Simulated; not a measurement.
Results of PBEsol (plane waves, PAW) for zinc-blende CuBr.

Run with plane-wave cutoff 520 eV, 10×10×10 k mesh, Fermi–Dirac smearing 0.01 eV, no spin polarisation, scalar-relativistic PAW data made under PBE.

Results at a series of volumes:

```
V (Å³/atom)  E − E_lowest (meV/atom)  P (GPa)
-----------  -----------------------  -------
20.460                         15.41     4.01
20.895                          6.60     2.51
21.331                          1.61     1.19
21.766                          0.00     0.02
22.201                          1.38    -1.02
22.637                          5.41    -1.93
23.072                         11.77    -2.74
```

**Question.** Estimate the bulk modulus from the pressures at 21.331 and 22.201 Å³/atom, and compare it with a fit to all energies.

**Answer.** B = −V dP/dV. Between V = 21.331 and 22.201 Å³/atom, dP/dV = (-1.02 − (1.19))/(22.201 − 21.331) = -2.54 GPa per Å³/atom; at the midpoint 21.766 Å³/atom this gives B ≈ 55.3 GPa. The third-order Birch–Murnaghan fit gives V0 = 21.774 Å³/atom, B0 = 54.9 GPa, B′ = 5.1, which lies within 1 % of that estimate.

Measured, for comparison: bulk modulus 36.6 GPa (temperature not stated, no zero-point or thermal correction; as tabulated in Gopakumar et al. (2017), arXiv:1612.07068); equilibrium volume per atom 22.86 Å³/atom (low temperature, extrapolated to low temperature; as tabulated in arXiv:1206.3780). Computed less measured: bulk modulus +50 %, equilibrium volume per atom -4.8 %.

Static lattice: no zero-point or thermal effects.

The program is a first-principles code.
